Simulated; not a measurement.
In r²SCAN+D4 (plane waves, PAW), Ir in the fcc (Cu type) structure (Fm-3m) relaxes to a = 3.835 Å. Ir has 12 nearest neighbours from 2.71 Å (cuboctahedral).

Electronic character: metallic (no gap).

The bulk modulus is 386 GPa. The relaxed-ion elastic constants in GPa are C11 = 649, C12 = 256, C44 = 285. The elastic constants imply a Debye temperature near 450 K.

Measured, for comparison: a (Å) 3.831 [static lattice; 0 K; as given in Daniel Mejia-Rodriguez, S. B. Trickey, Physical review. B. (2018), arXiv:1807.09216] against 3.835; B₀ (GPa) 365 [static lattice; 0 K; as given in H. Levämäki, M. P. J. Punkkinen, K. Kokko et al., Physical Review B (2014), arXiv:1402.3671] against 386; C11 (GPa) 590 [temperature not stated; as given in Michael J. Mehl, Dimitrios A. Papaconstantopoulos, Physical review. B, Condensed matter (1996), arXiv:mtrl-th/9602003] against 649. The calculation is for a static lattice.

Symmetry was held in the r²SCAN+D4 relaxation. The run is not spin-polarised. The pairwise dispersion correction was not fitted to metals. As this level gives no gap, shear constants depend on the k-mesh and smearing (Fermi–Dirac, 0.1 eV here). Scalar-relativistic: spin–orbit coupling is off unless named, which matters more the heavier the elements.

Potentials: the later of the program's two PAW sets.
